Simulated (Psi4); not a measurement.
# ClNO (nitrosyl chloride), step by step

Aim: a geometry optimisation (CAM-B3LYP-D3(BJ)/pcseg-1), then vibrational wavenumbers of ClNO (nitrosyl chloride). 

The results are computed with Psi4 1.11.

**Experimental background.**

From NIST CCCBDB, for the gas: dipole moment 1.9 D.

How close the calculation comes is told at the end.

**1. The system as given**

ClNO: 3 atoms, total charge 0, spin state singlet. SMILES: `O=NCl`. The coordinates come from a GFN2-xTB relaxation. The run starts from this shape.

Bond lengths: O1–N2 1.163 Å, N2–Cl3 1.793 Å. Angles: O1–N2–Cl3 115.6°.

**2. A geometry optimisation at CAM-B3LYP-D3(BJ)/pcseg-1 (density fitting) (run 1)**

Input file clno.in:

```
memory 1600 MB

molecule molecule1 {
  0 1
  O      1.88112787    -0.61612631     0.96876810
  N      0.01107380    -1.04197609    -0.10595694
  Cl    -1.89220167     1.65812129    -0.86281115
  units bohr
}

set basis pcseg-1
set geom_maxiter 60

energy_value = opt("cam-b3lyp-d3bj2b")
```

Run with:

```sh
$ psi4 -i clno.in -o clno.out -n 1
```

clno.out:

```text
Psi4 1.11 release

gradient() will perform analytic gradient computation.

   => Loading Basis Set <=

    Name: PCSEG-1
    Role: ORBITAL
    Keyword: BASIS

   => CAM-B3LYP-D3(BJ): Empirical Dispersion <=

        s6 =       1.000000
        s8 =       2.067400
        a1 =       0.370800
        a2 =       5.474300

         ---------------------------------------------------------
                                   SCF
                              RKS Reference
                        1 Threads,   1525 MiB Core
         ---------------------------------------------------------

  ==> Geometry <==

    Molecular point group: cs
    Full point group: Cs

    Geometry (in Bohr), charge = 0, multiplicity = 1:

[... 153 lines left out ...]
   @DF-RKS iter   4:  -590.00868762437017   -1.60602e-03   7.85785e-04 ADIIS/DIIS
[... 190 lines left out ...]
	  Convergence Criteria     1.00e-06 *    3.00e-04 *             o    1.20e-03 *             o~
[... 168 lines left out ...]
 Dipole X            :         -0.4505294            0.7259171            0.2753877
[... 225 lines left out ...]
    Nuclear Repulsion Energy =             85.4713904805602169
[... 207 lines left out ...]
   @DF-RKS iter   9:  -590.01558713400959   -4.55884e-11   2.84872e-08 DIIS
[... 221 lines left out ...]
   @DF-RKS iter   4:  -590.01559320512217   -5.20996e-08   3.94567e-06 DIIS
[... 221 lines left out ...]
   @DF-RKS iter   0:  -590.01539915846263   -5.90015e+02   5.36362e-05
[... 158 lines left out ...]
	  Convergence Criteria     1.00e-06 *    3.00e-04 *             o    1.20e-03 *             o
[... 4 lines left out ...]
Next Geometry in Ang
	Fragment 1 (Ang)

	    O   1.4765071962  -0.6426612505   0.0000000000
	    N   0.3807340005  -0.9178722779   0.0000000000
	   Cl  -0.8279083270   0.6616047058   0.0000000000

    Final optimized geometry and variables:
    Molecular point group: cs
    Full point group: Cs

    Geometry (in Bohr), charge = 0, multiplicity = 1:

    O            2.790092270552    -1.214406278168     0.000000000000
    N            0.719309233497    -1.734280659250     0.000000000000
    CL          -1.564244288320     1.249957656494     0.000000000000

    Psi4 run time: 0:00:22.10

[set-up sections that repeat, and orbital energies of the middle runs, are left out above]
```

Standard output:

```text
Optimizer: Optimization complete!
```

It took 24 s on 1 thread of Intel Xeon Platinum 8259CL at 2.50GHz (Skylake/Cascade Lake), shared host; peak memory 0.33 GiB.

Steps, from the record of the run:

```csv
step,energy from the first frame kept (eV),largest force (eV/Å)
0,0.0000,2.5118
1,-0.0988,1.6732
2,-0.1728,0.3067
3,-0.1755,0.1119
4,-0.1757,0.0177
5,-0.1757,0.0040
```

After the run. Bond lengths: O1–N2 1.130 Å, N2–Cl3 1.988 Å. Angles: O1–N2–Cl3 113.3°.

**3. Vibrational wavenumbers at CAM-B3LYP-D3(BJ)/pcseg-1 (density fitting) (run 2)**

Input file job.in:

```
memory 1.6 GB

molecule m {
  0 1
  O      1.94644625    -0.69283785     0.99645825
  N      0.15566619    -1.21041872    -0.04451439
  Cl    -1.97997944     1.76066161    -0.90008033
  units au
  symmetry c1
}

set reference rks
set t 400.0
set rotational_symmetry_number 1

e, wfn = freq("cam-b3lyp-d3(bj)/pcseg-1", return_wfn=True)
```

Run with:

```sh
$ psi4 -i job.in -o job.out -n 1
```

job.out:

```text
Psi4 1.11 release

         ----------------------------------------------------------
                                   FINDIF
         ----------------------------------------------------------

  Using finite-differences of gradients to determine vibrational frequencies and
  normal modes. Resulting frequencies are only valid at stationary points.
    Generating geometries for use with 3-point formula.
    Displacement size will be 5.00e-03.
    Number of atoms is 3.
    Number of irreps is 1.
    Number of SALCs is 6.
    Translations projected? 1. Rotations projected? 0.
    Index of SALCs per irrep:
      1 :  0  1  2  3  4  5
    Number of SALCs per irrep:
      Irrep 1: 6
    Number of geometries (including reference) is 13.
    Number of displacements per irrep:
      Irrep 1: 12
 13 displacements needed ...

[... 248 lines left out ...]
    One-Electron Energy =                -981.1363115147768212
[... 370 lines left out ...]
   @DF-RKS iter  11:  -590.01559257713780   -2.01226e-11   1.50525e-08 DIIS
[... 368 lines left out ...]
   @DF-RKS iter   4:  -590.01537712517484   -9.49502e-04   4.35466e-04 DIIS/ADIIS
[... 277 lines left out ...]
    Weights Tolerance      =       1.00E-15
[... 298 lines left out ...]
    Empirical Dispersion Energy =          -0.0010741583143174
[... 354 lines left out ...]
  Energy and wave function converged.
[... 352 lines left out ...]
   @DF-RKS iter   7:  -590.01559134062791   -7.71183e-06   1.45493e-05 DIIS
[... 328 lines left out ...]
    Translational S                         39.892 [cal/(mol K)]      166.910 [J/(mol K)]       0.06357247 [mEh/K] (mol. weight = 64.9668 [u], P = 101325.00 [Pa])
[... 49 lines left out ...]
  Gibbs free energy, G = H - T * S
    Electronic contrib to G beyond E_e       0.000 [kcal/mol]        0.000 [kJ/mol]       0.00000000 [Eh]
    Translational contrib to G             -13.970 [kcal/mol]      -58.449 [kJ/mol]      -0.02226218 [Eh]
    Rotational contrib to G                 -8.085 [kcal/mol]      -33.828 [kJ/mol]      -0.01288443 [Eh]
    Vibrational contrib to G                 3.856 [kcal/mol]       16.132 [kJ/mol]       0.00614429 [Eh]
  Correction G                             -18.199 [kcal/mol]      -76.146 [kJ/mol]      -0.02900231 [Eh]
  Total G, Gibbs energy at  400.00 [K]                                                 -590.04459597 [Eh]
  *** Absolute Gibbs energy, not a free energy of formation ***

    Psi4 run time: 0:00:42.94

[set-up sections that repeat, and orbital energies of the middle runs, are left out above]
```

The script printed:

```text
Warning: used thermodynamics relations inappropriate for low-frequency modes: ['343.3738' '621.5328']
```

Run time: 44 s. Hardware: 1 thread of Intel Xeon Platinum 8259CL at 2.50GHz (Skylake/Cascade Lake), shared host; peak memory 0.32 GiB.

**4. What came out**

| quantity | value |
| --- | --- |
| run 1, CAM-B3LYP-D3(BJ)/pcseg-1: total energy at the end | -590.01559 Eh |
| run 1, CAM-B3LYP-D3(BJ)/pcseg-1: dipole moment | 2.11 D |
| run 1, CAM-B3LYP-D3(BJ)/pcseg-1: HOMO energy | -10.03 eV |
| run 1, CAM-B3LYP-D3(BJ)/pcseg-1: LUMO energy | -2.63 eV |
| run 1, CAM-B3LYP-D3(BJ)/pcseg-1: HOMO–LUMO gap | 7.40 eV |
| run 1, CAM-B3LYP-D3(BJ)/pcseg-1: dispersion energy | -2.82 kJ/mol |
| run 2, CAM-B3LYP-D3(BJ)/pcseg-1: lowest harmonic wavenumber | 343 cm⁻¹ |
| run 2, CAM-B3LYP-D3(BJ)/pcseg-1: highest harmonic wavenumber | 1987 cm⁻¹ |
| run 2, CAM-B3LYP-D3(BJ)/pcseg-1: zero-point energy | 17.7 kJ/mol |
| run 2, CAM-B3LYP-D3(BJ)/pcseg-1: ideal-gas entropy at 400 K (symmetry number 1 as used) | 65.5 cal/(mol K) |

What this shows: The optimisation (run 1, CAM-B3LYP-D3(BJ)/pcseg-1) took 6 steps and changed the energy by -0.176 eV. All 3 modes are real, so the shape is a minimum at this level. The measured dipole moment is 1.90 D (NIST CCCBDB); the computed value is 0.21 D (11 %) too high.
